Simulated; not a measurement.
Results of PBEsol (PAW) for corundum Cr₂O₃.

Settings: plane-wave cutoff 520 eV, 8×8×8 k mesh, perturbation theory, spin-polarised with opposed moments, scalar-relativistic PAW data made under PBE.

Cell (relaxed at this level):

```
CELL_PARAMETERS angstrom
      2.42089     1.39770     4.57703
     -2.42089     1.39770     4.57703
      0.00000    -2.79540     4.57703
ATOMIC_POSITIONS crystal
  Cr 0.84368 0.84368 0.84368
  Cr 0.34368 0.34368 0.34368
  Cr 0.15632 0.15632 0.15632
  Cr 0.65632 0.65632 0.65632
  O  0.43466 0.06534 0.75000
  O  0.06534 0.75000 0.43466
  O  0.56534 0.93466 0.25000
  O  0.25000 0.56534 0.93466
  O  0.93466 0.25000 0.56534
  O  0.75000 0.43466 0.06534
```

Problem. Give the computed high-frequency dielectric constant (mean over three axes) and dielectric constant ε0 (ions relaxed) (mean over three axes).

Solution. 
high-frequency dielectric constant (mean over three axes): 11.6
dielectric constant ε0 (ions relaxed) (mean over three axes): 16.3

Measured, for comparison: static dielectric constant 12.8 (temperature not stated, not corrected to a static lattice, polycrystalline average of the tensor's eigenvalues; as tabulated in Petousis et al. (2017), doi:10.1038/sdata.2016.134). Computed (rounded) less measured: static dielectric constant +27 %.

Cost on a shared machine: roughly 120 core-minutes.
